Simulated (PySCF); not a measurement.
PySCF input (MN15/def2-TZVPD):

```python
from pyscf import gto, scf, dft

mol = gto.M(
    atom='''
    Si   -0.00000000   -0.00000000   -0.55379891
    O     0.00000000    0.00000000    0.96914808
    ''',
    basis='def2-tzvpd',
    charge=1,
    spin=1,
    symmetry='C2v',
    verbose=4,
)

mf = dft.UKS(mol, xc='mn15').density_fit(auxbasis='def2-universal-jkfit')
mf.grids.level = 4
mf.conv_tol = 1e-9
mf.max_cycle = 100
mf.max_memory = 1500
mf.kernel()
if not mf.converged:
    mf = mf.newton()
    mf.kernel(mf.make_rdm1())
mf.analyze()
```

Output:

```
PySCF version 2.14.0

[INPUT] verbose = 4
[INPUT] num. atoms = 2
[INPUT] num. electrons = 21
[INPUT] charge = 1
[INPUT] spin (= nelec alpha-beta = 2S) = 1
[INPUT] symmetry C2v subgroup None
[INPUT] Mole.unit = angstrom
[INPUT] Symbol           X                Y                Z      unit          X                Y                Z       unit  Magmom
[INPUT]  1 Si     0.000000000000   0.000000000000  -0.553798910000 AA    0.000000000000   0.000000000000  -1.046528267983 Bohr   0.0
[INPUT]  2 O      0.000000000000   0.000000000000   0.969148080000 AA    0.000000000000   0.000000000000   1.831424445348 Bohr   0.0

nuclear repulsion = 38.9165532432879
point group symmetry = Coov, use subgroup C2v
symmetry origin: [ 0.00000000e+00  0.00000000e+00 -8.58966433e-09]
symmetry axis x: [1. 0. 0.]
symmetry axis y: [0. 1. 0.]
symmetry axis z: [0. 0. 1.]
num. orbitals of irrep A1 = 37
num. orbitals of irrep A2 = 8
num. orbitals of irrep B1 = 19
num. orbitals of irrep B2 = 19
number of shells = 29
number of NR pGTOs = 124
number of NR cGTOs = 83
basis = def2-tzvpd
ecp = {}

******** <class 'pyscf.df.df_jk.DFSymAdaptedUKS'> ********
method = DFSymAdaptedUKS
initial guess = minao
damping factor = 0
level_shift factor = 0
DIIS = <class 'pyscf.scf.diis.CDIIS'>
diis_start_cycle = 1
diis_space = 8
diis_damp = 0
SCF conv_tol = 1e-09
SCF conv_tol_grad = None
SCF max_cycles = 100
direct_scf = False
number electrons alpha = 11  beta = 10
XC library pyscf.dft.libxc version 7.1.2
    S. Lehtola, C. Steigemann, M. J. T. Oliveira, and M. A. L. Marques,  SoftwareX 7, 1–5 (2018)
XC functionals = mn15
    H. S. Yu, X. He, S. L. Li, and D. G. Truhlar,  Chem. Sci. 7, 5032–5051 (2016)
    H. S. Yu, X. He, S. L. Li, and D. G. Truhlar,  Chem. Sci. 7, 5032–5051 (2016)
radial grids:
    Treutler-Ahlrichs [JCP 102, 346 (1995); DOI:10.1063/1.469408] (M4) radial grids

becke partition: Becke, JCP 88, 2547 (1988); DOI:10.1063/1.454033
pruning grids: <function nwchem_prune>
grids dens level: 4
symmetrized grids: C2v
atomic radii adjust function: <function treutler_atomic_radii_adjust>
small_rho_cutoff = 0
Freeze 0 electrons in irreps []
    21 free electrons in irreps A1 A2 B1 B2
Set gradient conv threshold to 3.16228e-05
[...]
beta  HOMO (B2) = -0.681906233208386  LUMO (A1) = -0.494892809915413
  HOMO = -0.681906233208  LUMO = -0.494892809915  gap/eV = 5.08889
Extra cycle  E= -364.161642803647  delta_E= 2.49e-11  |g|= 1e-05  |ddm|= 9.66e-06
converged SCF energy = -364.161642803647  <S^2> = 0.75976678  2S+1 = 2.009743
**** SCF Summaries ****
Total Energy =                        -364.161642803647112
Nuclear Repulsion Energy =              38.916553243287879
One-electron Energy =                 -574.866879864446446
Two-electron Energy =                  171.788683817511497
Two-electron Coulomb Energy =          200.743527129980805
DFT Exchange-Correlation Energy =      -28.954843312469304
HOMO-LUMO gap [eV] =                     5.088894452146735
Wave-function symmetry = A1
alpha occupancy for each irrep:     A1   A2   B1   B2
                                     7    0    2    2
beta  occupancy for each irrep:     A1   A2   B1   B2
                                     6    0    2    2
**** MO energy ****
alpha MO #1 (A1 #1), energy= -65.6713631648241 occ= 1
alpha MO #2 (A1 #2), energy= -19.1562706748831 occ= 1
alpha MO #3 (A1 #3), energy= -5.55741785858952 occ= 1
alpha MO #4 (B1 #1), energy= -4.08001260678465 occ= 1
alpha MO #5 (B2 #1), energy= -4.08001260678464 occ= 1
alpha MO #6 (A1 #4), energy= -4.0769164139348 occ= 1
alpha MO #7 (A1 #5), energy= -1.31957686216017 occ= 1
alpha MO #8 (A1 #6), energy= -0.81526500816851 occ= 1
alpha MO #9 (B1 #2), energy= -0.700166769903779 occ= 1
alpha MO #10 (B2 #2), energy= -0.700166769903785 occ= 1
alpha MO #11 (A1 #7), energy= -0.686143229013297 occ= 1
alpha MO #12 (B1 #3), energy= -0.34468738202451 occ= 0
alpha MO #13 (B2 #3), energy= -0.344687382024509 occ= 0
alpha MO #14 (A1 #8), energy= -0.213025440604 occ= 0
alpha MO #15 (A1 #9), energy= -0.107602516394947 occ= 0
alpha MO #16 (A2 #1), energy= -0.0787141106133933 occ= 0
alpha MO #17 (A1 #10), energy= -0.0787140927964581 occ= 0
alpha MO #18 (B1 #4), energy= -0.0335054376389357 occ= 0
alpha MO #19 (B2 #4), energy= -0.0335054376389259 occ= 0
alpha MO #20 (A1 #11), energy= -0.0249544963317305 occ= 0
alpha MO #21 (B1 #5), energy= -0.0197145072649283 occ= 0
alpha MO #22 (B2 #5), energy= -0.0197145072649247 occ= 0
alpha MO #23 (A1 #12), energy= 0.0215208337271591 occ= 0
alpha MO #24 (A1 #13), energy= 0.0824415445398096 occ= 0
alpha MO #25 (B1 #6), energy= 0.101047564843417 occ= 0
alpha MO #26 (B2 #6), energy= 0.101047564843419 occ= 0
alpha MO #27 (A1 #14), energy= 0.104752518403042 occ= 0
alpha MO #28 (A2 #2), energy= 0.112076472432959 occ= 0
alpha MO #29 (A1 #15), energy= 0.112076509548409 occ= 0
alpha MO #30 (B1 #7), energy= 0.16607389137882 occ= 0
alpha MO #31 (B2 #7), energy= 0.166073891378825 occ= 0
alpha MO #32 (A1 #16), energy= 0.227169255394987 occ= 0
alpha MO #33 (A2 #3), energy= 0.262160206738944 occ= 0
alpha MO #34 (A1 #17), energy= 0.262160219333526 occ= 0
alpha MO #35 (B1 #8), energy= 0.362044737453259 occ= 0
alpha MO #36 (B2 #8), energy= 0.362044737453266 occ= 0
alpha MO #37 (A1 #18), energy= 0.377430855178716 occ= 0
alpha MO #38 (A1 #19), energy= 0.447365929683137 occ= 0
alpha MO #39 (B1 #9), energy= 0.543606935260503 occ= 0
alpha MO #40 (B2 #9), energy= 0.543606935260494 occ= 0
alpha MO #41 (A1 #20), energy= 0.627800363434481 occ= 0
alpha MO #42 (B1 #10), energy= 0.713204633512297 occ= 0
alpha MO #43 (B2 #10), energy= 0.713204633512301 occ= 0
alpha MO #44 (A1 #21), energy= 0.719830517448514 occ= 0
alpha MO #45 (B1 #11), energy= 0.719933133943509 occ= 0
alpha MO #46 (B2 #11), energy= 0.719933133943504 occ= 0
alpha MO #47 (A2 #4), energy= 0.754469809622917 occ= 0
alpha MO #48 (A1 #22), energy= 0.754470310369208 occ= 0
alpha MO #49 (A1 #23), energy= 0.817181518578408 occ= 0
alpha MO #50 (A2 #5), energy= 0.817181540541355 occ= 0
alpha MO #51 (A1 #24), energy= 0.832405582840854 occ= 0
alpha MO #52 (B1 #12), energy= 0.892285490888099 occ= 0
alpha MO #53 (B2 #12), energy= 0.892285490888097 occ= 0
alpha MO #54 (A1 #25), energy= 1.08436266235989 occ= 0
alpha MO #55 (B1 #13), energy= 1.1674861447823 occ= 0
alpha MO #56 (B2 #13), energy= 1.16748614478226 occ= 0
alpha MO #57 (A1 #26), energy= 1.26398346439576 occ= 0
alpha MO #58 (A1 #27), energy= 1.51029261800474 occ= 0
alpha MO #59 (A2 #6), energy= 1.51029359197081 occ= 0
alpha MO #60 (B1 #14), energy= 1.79932105775325 occ= 0
alpha MO #61 (B2 #14), energy= 1.79932105775324 occ= 0
alpha MO #62 (A1 #28), energy= 2.01861017303698 occ= 0
alpha MO #63 (B1 #15), energy= 2.47469014420761 occ= 0
alpha MO #64 (B2 #15), energy= 2.47469014420761 occ= 0
alpha MO #65 (A1 #29), energy= 2.73975629612443 occ= 0
alpha MO #66 (A1 #30), energy= 3.31217456224942 occ= 0
alpha MO #67 (B1 #16), energy= 4.77108824602633 occ= 0
alpha MO #68 (B2 #16), energy= 4.77108824602631 occ= 0
alpha MO #69 (A1 #31), energy= 4.79032560374657 occ= 0
alpha MO #70 (A2 #7), energy= 4.79033121555169 occ= 0
alpha MO #71 (B1 #17), energy= 4.84252337198271 occ= 0
alpha MO #72 (B2 #17), energy= 4.8425233719827 occ= 0
alpha MO #73 (A1 #32), energy= 4.95808514357646 occ= 0
alpha MO #74 (B1 #18), energy= 5.55969104480999 occ= 0
alpha MO #75 (B2 #18), energy= 5.55969104480996 occ= 0
alpha MO #76 (A1 #33), energy= 5.91160938641055 occ= 0
alpha MO #77 (A2 #8), energy= 5.95625023921745 occ= 0
alpha MO #78 (A1 #34), energy= 5.95626307767163 occ= 0
alpha MO #79 (B1 #19), energy= 6.1124366391217 occ= 0
alpha MO #80 (B2 #19), energy= 6.1124366391217 occ= 0
alpha MO #81 (A1 #35), energy= 6.37432900240407 occ= 0
alpha MO #82 (A1 #36), energy= 10.2583391338888 occ= 0
alpha MO #83 (A1 #37), energy= 41.4927404418171 occ= 0
beta  MO #1 (A1 #1), energy= -65.669389112723 occ= 1
beta  MO #2 (A1 #2), energy= -19.1461456160642 occ= 1
beta  MO #3 (A1 #3), energy= -5.55512156247175 occ= 1
beta  MO #4 (B1 #1), energy= -4.07858699182502 occ= 1
beta  MO #5 (B2 #1), energy= -4.07858699182501 occ= 1
beta  MO #6 (A1 #4), energy= -4.07218825618722 occ= 1
beta  MO #7 (A1 #5), energy= -1.29046861270168 occ= 1
beta  MO #8 (A1 #6), energy= -0.738501185391087 occ= 1
beta  MO #9 (B1 #2), energy= -0.681906233208389 occ= 1
beta  MO #10 (B2 #2), energy= -0.681906233208386 occ= 1
beta  MO #11 (A1 #7), energy= -0.494892809915413 occ= 0
beta  MO #12 (B1 #3), energy= -0.314880666055828 occ= 0
beta  MO #13 (B2 #3), energy= -0.314880666055831 occ= 0
beta  MO #14 (A1 #8), energy= -0.176045837916959 occ= 0
beta  MO #15 (A1 #9), energy= -0.0918020870784888 occ= 0
beta  MO #16 (A2 #1), energy= -0.0682084590534134 occ= 0
beta  MO #17 (A1 #10), energy= -0.0682083612678586 occ= 0
beta  MO #18 (B1 #4), energy= -0.0250503859719045 occ= 0
beta  MO #19 (B2 #4), energy= -0.0250503859718965 occ= 0
```
